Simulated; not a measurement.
According to plane-wave PAW PBE, CeO₂ in the fluorite structure (Fm-3m) relaxes to a = 5.464 Å. Ce has 8 nearest neighbours from 2.37 Å (cubic); O has 4 nearest neighbours from 2.37 Å (tetrahedral). Against the elements it lies at -3.41 eV/atom, with no fitted shifts.

It is gapped at this level: 1.89 eV (indirect). The valence maximum lies on the K–Γ line, 29 % of the way from K and the conduction minimum at L (4 equivalent valleys). Gap from PBE with spin–orbit coupling: 1.80 eV. The electron mass is 1.4, 11, 11 mₑ (principal values). The hole mass is 1.1, 1.4, 2.1 mₑ (principal values).

The bulk modulus is 1740 kbar.

Measured, for comparison: a (Å) 5.391 [0 K or low temperature; 0 K; as given in arXiv:2411.06536] against 5.464; B₀ (GPa) 220 [room temperature; as given in High Pressure Brillouin Spectroscopy and X-ray Diffraction of Cerium Dioxide, PMC8269805] against 174; ΔH_f (eV/atom) -3.76 [room temperature; 298 K; as given in CRC Handbook of Chemistry and Physics, Standard Thermodynamic Properties of Chemical Substances] against -3.41. The calculation is for a static lattice.

The cell was relaxed with PBE under the symmetry of its start. No spin polarisation was allowed. The 4f shell is in the valence. No Hubbard U is applied. The references are the lowest solids computed at this level, not always the standard phases (solids in place of the gases). Spin–orbit coupling is left out wherever it is not named.

Potentials: the later of the program's two PAW sets.
